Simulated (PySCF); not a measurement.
# C3H3F3: geometry, NMR shifts and spin-spin couplings

What NMR shifts and spin-spin couplings should C3H3F3 (`C=CC(F)(F)F`) show?

Computed with PySCF 2.14.0, with density-fitted response routines of our own, on a single molecule in the gas phase. Atoms are numbered from 0 throughout.

## 1. Starting geometry

9 atoms, charge 0, multiplicity 1; geometry from: MMFF94s.

Bonds of the start (Å): C0–C1 1.34, C1–C2 1.49, C2–F3 1.36, C2–F4 1.36, C2–F5 1.36, C0–H6 1.09, C0–H7 1.09, C1–H8 1.08.

## 2. Geometry optimisation at PBE0-D3(BJ)/def2-SVP

What the job is given:

```
{"job": {"xc": "PBE0", "basis": "def2-SVP", "d3": "d3bj", "grid": 1, "kind": "geom"}, "charge": 0, "multiplicity": 1}
C     -1.267919     0.290228    -0.566269
C     -0.201658     0.494024     0.222299
C      0.963650    -0.423488     0.390497
F      0.860955    -1.549066    -0.358214
F      2.121598     0.186430     0.038400
F      1.097367    -0.813178     1.681652
H     -2.069643     1.020369    -0.621827
H     -1.361891    -0.608050    -1.171273
H     -0.142458     1.402731     0.811975
```

Launch:

```console
OMP_NUM_THREADS=1 python probes_run.py task.json out
```

This one command runs all jobs of the session in turn.

**Question.** This job is followed by: GIAO PBE0/pcSseg-1 NMR shielding, non-relativistic, gas phase; B3LYP/pcJ-1 indirect spin-spin coupling, non-relativistic, gas phase. Predict these results of the whole session: point group; rotational constants (main isotopes); 13C shifts against TMS (PBE0/pcSseg-1); 1H shifts against TMS (PBE0/pcSseg-1); 19F shifts against CFCl3 (PBE0/pcSseg-1, means over atoms taken as alike); largest coupling of the table (B3LYP/pcJ-1).

As calculated:

| quantity | value |
| --- | --- |
| point group | Cs |
| rotational constants (main isotopes) | 5.48, 2.96, 2.88 GHz |
| 13C shifts against TMS (PBE0/pcSseg-1) | 136.1, 131.0, 127.2 ppm |
| 1H shifts against TMS (PBE0/pcSseg-1) | 6.23, 6.00, 5.90 ppm |
| 19F shifts against CFCl3 (PBE0/pcSseg-1, means over atoms taken as alike) | -83.2 ppm |
| measured, and computed on the same scale | H8 δ 5.90, 6.00; H6 δ 5.56, 5.90; H7 δ 5.85, 6.23; F3 δ -66.9, -83.2 ppm |
| largest coupling of the table (B3LYP/pcJ-1) | 1J(C,F) C2–F3, -335.8 Hz |

**Reading.** Over 9 steps the energy fell by 0.049 eV; of the close pairs, C2–F3 changed most, 1.356 to 1.333 Å. The most deshielded carbon is C1 (alkene CH), at 136.1 ppm: the olefinic region. At PBE0/pcSseg-1: Shielding is most anisotropic at C0 (span 241 ppm, paramagnetic term -201 ppm). 3 measured 1H shifts can be compared: mean absolute error 0.27 ppm, mean signed error +0.27 ppm. The one measured 19F shift is missed by -16.3 ppm (computed less measured, unscaled). Vibration, temperature and solvent are missing from the calculation, and it holds one conformer, so part of the miss against the measured shifts is not the functional's. In the run at B3LYP/pcJ-1, the largest coupling of the table is C2–F3 (mean over like pairs), -335.8 Hz, of which the Fermi-contact term gives -311.3 Hz. Density functionals describe couplings to fluorine poorly, F–F couplings above all, so those rows are rough. The 3 measured couplings differ from the computed sizes by 1.2 Hz on average; vibrational averaging and surroundings are not included.

**Sources of the measured values.**

From Pretsch, Buehlmann, Badertscher, Structure Determination of Organic Compounds, 4th ed. (2009), for a solution: 1H shift of H8 against TMS 5.9 ppm; 1H shift of H6 against TMS 5.56 ppm; 1H shift of H7 against TMS 5.85 ppm.

G. Saielli, R. Bini, A. Bagno, Computational 19F NMR. 2. Organic compounds, RSC Adv. 2014, ESI (exp. from Berger-Braun-Kalinowski 1994 and Everett 1995) reports: 19F shift of F3, F4, F5 against CFCl3 (phase not stated) -66.9 ppm.

Wall times with 9 atoms in the input: PBE0/pcSseg-1 NMR shielding, 8.8 s; B3LYP/pcJ-1 indirect spin-spin coupling, 18 s; PBE0-D3(BJ)/def2-SVP geometry optimisation, 23 s. They ran on one thread (processor not recorded). This isn't a like-for-like benchmark.
